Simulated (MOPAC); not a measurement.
Input for MOPAC: PM6 on CN, 2S+1 = 2, a point of a bond scan (R = 1.278 Å).

```
PM6 1SCF PRECISE CHARGE=0 UHF MS=0.5 THREADS=1
CN

C     -0.00000000 1    -0.00000000 1    -0.62580404 1
N      0.00000000 1     0.00000000 1     0.65262421 1
```

The log:

```
*******************************************************************************
 **                                                                           **
 **                              MOPAC v23.2.5                                **
 **                                                                           **
 *******************************************************************************
 ** MOPAC's Digital Object Identifier: https://doi.org/10.5281/zenodo.6511958 **
 **                                                                           **
 ** Please cite the open-source release paper for use of this MOPAC version:  **
 ** J. E. Moussa and J. J. P. Stewart (2026)                                  **
 ** MOPAC: An open-source semiempirical molecular orbital program             **
 ** J. Open Source Softw., 11(119), 8025, https://doi.org/10.21105/joss.08025 **
 *******************************************************************************

                              PM6 CALCULATION RESULTS

 *******************************************************************************
 *  PM6        - The PM6 Hamiltonian to be used
 *  UHF        - UNRESTRICTED HARTREE-FOCK CALCULATION
 *
 *
 *
 *                 CHARGE ON SYSTEM = 0
 *
 *
 *
 *  MS=        - IN MECI, MAGNETIC COMPONENT OF SPIN =  0.5
 *  PRECISE    - TIGHTER CRITERIA TO BE USED
 *  1SCF       - DO 1 SCF AND THEN STOP
 *  THREADS=1  - MULTI-THREADING NOT USED
 *  T=         - A TIME OF 172800.0 SECONDS REQUESTED
 *  DUMP=N     - RESTART FILE WRITTEN EVERY 7200.0 SECONDS REQUESTED
 *******************************************************************************
PM6 1SCF PRECISE CHARGE=0 UHF MS=0.5 THREADS=1
 CN

   ATOM   CHEMICAL          X               Y               Z
  NUMBER   SYMBOL      (ANGSTROMS)     (ANGSTROMS)     (ANGSTROMS)

     1       C         -0.00000000  *  -0.00000000  *  -0.62580404  *
     2       N          0.00000000  *   0.00000000  *   0.65262421  *



          CARTESIAN COORDINATES

    NO.       ATOM           X           Y           Z

     1         C         -0.0000     -0.0000     -0.6258
     2         N          0.0000      0.0000      0.6526

 General Reference for PM6:
 "Optimization of Parameters for Semiempirical Methods V: Modification of NDDO Approximations
 and Application to 70 Elements", J. J. P. Stewart, J. Mol. Mod., 13, 1173-1213 (2007)
 URL: https://link.springer.com/article/10.1007/s00894-007-0233-4

           Empirical Formula: C N  =     2 atoms



      MOLECULAR POINT GROUP   :   C*v


          UHF CALCULATION, NO. OF ALPHA ELECTRONS =    5
                           NO. OF BETA  ELECTRONS =    4

 -------------------------------------------------------------------------------
 PM6 1SCF PRECISE CHARGE=0 UHF MS=0.5 THREADS=1
 CN



     1SCF WAS SPECIFIED, SO BFGS WAS NOT USED
     SCF FIELD WAS ACHIEVED


                              PM6 CALCULATION
                                                       MOPAC v23.2.5 Linux




          FINAL HEAT OF FORMATION =        125.58833 KCAL/MOL =     525.46157 KJ/MOL


          COSMO AREA              =         61.56 SQUARE ANGSTROMS
          COSMO VOLUME            =         44.02 CUBIC ANGSTROMS

          IONIZATION POTENTIAL    =         12.615991 EV
          ALPHA SOMO LUMO (EV)    =        -12.875  0.388
          BETA  SOMO LUMO (EV)    =        -12.616 -3.044
          NO. OF ALPHA ELECTRONS  =          5
          NO. OF BETA  ELECTRONS  =          4
          MOLECULAR WEIGHT        =         26.0177         POINT GROUP:  C*v

          MOLECULAR DIMENSIONS (Angstroms)

            Atom       Atom       Distance
            N     2    C     1     1.27843
            N     2    C     1     0.00000
            C     1    N     2     0.00000


          SCF CALCULATIONS        =          1





   ATOM   CHEMICAL          X               Y               Z
  NUMBER   SYMBOL      (ANGSTROMS)     (ANGSTROMS)     (ANGSTROMS)

     1       C         -0.00000000  *  -0.00000000  *  -0.62580404  *
     2       N          0.00000000  *   0.00000000  *   0.65262421  *

                             CARTESIAN COORDINATES

   1    C       -0.000000000    -0.000000000    -0.625804040
   2    N        0.000000000     0.000000000     0.652624210


           Empirical Formula: C N  =     2 atoms



      MOLECULAR POINT GROUP   :   C*v


          ALPHA EIGENVALUES
 -29.79593 -17.72529 -13.03628 -13.03628 -12.87515   0.38761   0.38761   4.48088


           BETA EIGENVALUES
 -29.31056 -15.13627 -12.61599 -12.61599  -3.04432   0.77322   0.77322   4.86788


              NET ATOMIC CHARGES AND DIPOLE CONTRIBUTIONS

  ATOM NO.   TYPE          CHARGE      No. of ELECS.   s-Pop       p-Pop
    1          C           0.296126        3.7039     1.50599     2.19788
    2          N          -0.296126        5.2961     1.80878     3.48734
 DIPOLE           X         Y         Z       TOTAL
 POINT-CHG.     0.000     0.000    -1.818     1.818
 HYBRID         0.000    -0.000    -0.024     0.024
 SUM            0.000    -0.000    -1.842     1.842


          ATOMIC ORBITAL ELECTRON POPULATIONS

     Atom    s        px        py        pz
    1  C   1.50599   0.74801   0.74801   0.70186
    2  N   1.80878   1.25199   1.25199   0.98336


                    (SZ)    =    0.500000
                    (S**2)  =    0.755851


          ATOMIC ORBITAL SPIN POPULATIONS

    Atom   Total    s     px     py     pz
         Atomic
    1  C  0.6700  0.179  0.014  0.014  0.462
    2  N  0.3300  0.028 -0.014 -0.014  0.331

 **********************
 *                    *
 * JOB ENDED NORMALLY *
 *                    *
 **********************




 == MOPAC DONE ==
```

The run finished.

Cost: around 0.010 core-seconds (rough).
